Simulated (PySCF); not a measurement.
## How well do the runs reproduce experiment for 1,1-dimethylallene?

**Measured values to compare with.**

From NIST CCCBDB Release 22 (SRD 101), experimental dipoles, for the gas: dipole moment 0.549 D.

How close the calculation comes is told at the end.

Compound: 1,1-dimethylallene, C₅H₈.
Atom-mapped SMILES: `[CH2:1]=[C:2]=[C:3]([CH3:4])[CH3:5]` (hydrogens: H6, H7 on C1; H8, H9, H10 on C4; H11, H12, H13 on C5)

Cartesian coordinates in Å at the GFN2-xTB level; atoms count from 1:
```
atom  x, y, z in Å
C1     2.3244    0.4266    0.3987
C2     1.0691    0.1930    0.1809
C3    -0.1918   -0.0366   -0.0352
C4    -1.0657    0.9364   -0.7782
C5    -0.8702   -1.2916    0.4418
H6     2.6626    0.9419    1.2852
H7     3.0924    0.1170   -0.2941
H8    -0.5006    1.8126   -1.0847
H9    -1.8926    1.2544   -0.1433
H10   -1.4850    0.4600   -1.6644
H11   -1.6911   -1.0387    1.1131
H12   -0.1718   -1.9370    0.9686
H13   -1.2841   -1.8375   -0.4062
```

The PySCF runs (gas phase, on this GFN2-xTB geometry; no spin–orbit coupling):

```tsv
level	job	basis functions
PBE0/pcSseg-1	shieldings, charges and field gradients	125
PBE0/def2-SVPD	8 singlets by full TDDFT, 3 Tamm–Dancoff triplets, polarisability	164
B3LYP/pcJ-1	spin–spin couplings from 13 perturbed nuclei, spin–dipole term left out	215
```

**Comparison with experiment**

**Dipole moment.** Measured: 0.549 D (NIST CCCBDB Release 22 (SRD 101), experimental dipoles).

```tsv
level	computed (D)	computed − measured (D)	% (from the printed values)
PBE0/pcSseg-1	0.625	+0.076	+14
PBE0/def2-SVPD	0.600	+0.051	+9
B3LYP/pcJ-1	0.591	+0.042	+8
```

Closest is B3LYP/pcJ-1 (+0.042 D), furthest PBE0/pcSseg-1 (+0.076 D); one molecule doesn't rank methods. All 3 levels lie above the measurement. The computed dipoles belong to one fixed geometry; measured ones are averaged over vibrations unless marked μe. Magnitudes are compared, not signs.

No measured geometry was used, and the causes of the misses weren't examined.

Wall-clock times with 13 atoms in the input: PBE0/pcSseg-1 NMR shielding, 8.6 s; B3LYP/pcJ-1 indirect spin-spin coupling, 20 s; TDDFT PBE0/def2-SVPD, 21 s. They ran on one thread (processor not recorded). This isn't a like-for-like benchmark.
